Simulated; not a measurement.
We consider spinel CdIn2S4, described by PBEsol (PAW).

Numerical settings: plane-wave cutoff 520 eV, 6×6×6 k mesh, Fermi–Dirac smearing 0.01 eV, scalar-relativistic PAW data made under PBE.

Computed points:

| V (Å³/atom) | E − E_lowest (meV/atom) | P (GPa) |
|---|---|---|
| 21.893 | 8.84 | 3.24 |
| 22.349 | 2.10 | 1.52 |
| 22.806 | 0.00 | -0.01 |
| 23.262 | 2.03 | -1.38 |
| 23.718 | 7.73 | -2.60 |

Question: Estimate the bulk modulus and its pressure derivative from these points.

Answer: V0 = 22.801 Å³/atom, B0 = 72.5 GPa, B′ = 4.8 (fit to the energies at full precision).

Shape and atoms are relaxed at each volume.

Measured, for comparison: bulk modulus 78 GPa (temperature not stated, no zero-point or thermal correction, high-pressure X-ray diffraction (their note d); as tabulated in Krasnenko and Brik (2014), arXiv:1310.3228); equilibrium volume per atom 22.73 Å³/atom (temperature not stated, no zero-point or thermal correction; as tabulated in Krasnenko and Brik (2014), arXiv:1310.3228). Computed less measured: bulk modulus -7 %, equilibrium volume per atom +0.3 %.

Spin–orbit coupling is not included.

The program is a quantum-chemistry and plane-wave code.
